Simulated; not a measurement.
Zinc-blende CuI: PBE at its full settings (plane-wave cutoff 520 eV, 10×10×10 k mesh, Fermi–Dirac smearing 0.01 eV, no spin polarisation, scalar-relativistic PAW data made under PBE) and at cheaper ones, in a cell of 2 atoms with Γ-centred meshes.

```tsv
level and setting	equilibrium lattice constant a (Å)	bulk modulus B0 (GPa)
PBE	6.079	39.0
PBE (2×2×2 k mesh)	…	…
PBE (4×4×4 k mesh)	6.092	38.5
PBE (6×6×6 k mesh)	6.080	39.0
PBE (Fermi-Dirac smearing of 0.3 eV)	6.084	38.0
```

**Question.** Some entries are withheld; supply them.

**Answer.** 
- PBE (2×2×2 k mesh), equilibrium lattice constant a (Å): 6.319
- PBE (2×2×2 k mesh), bulk modulus B0 (GPa): 28.4

Largest shifts from the full settings: lattice constant a +3.95 % (PBE (2×2×2 k mesh)), against a difference of +0.43 % of the full result from the reference 6.053 ± 0.003 Å (measured, temperature not stated, not corrected to a static lattice, sources range from 6.044 to 6.054; as tabulated in arXiv:2305.18931); bulk modulus -27 % (PBE (2×2×2 k mesh)), against a difference of +6.6 % of the full result from the reference 36.6 GPa (measured, temperature not stated, not corrected to a static lattice; as tabulated in Gopakumar et al. (2017), arXiv:1612.07068).

The program's density-functional and Hartree–Fock values are scalar-relativistic unless marked +SOC, with PAW data made under PBE.

Run with cheap settings on purpose, which may leave them unconverged: PBE (2×2×2 k mesh), PBE (4×4×4 k mesh), PBE (6×6×6 k mesh), PBE (Fermi-Dirac smearing of 0.3 eV).
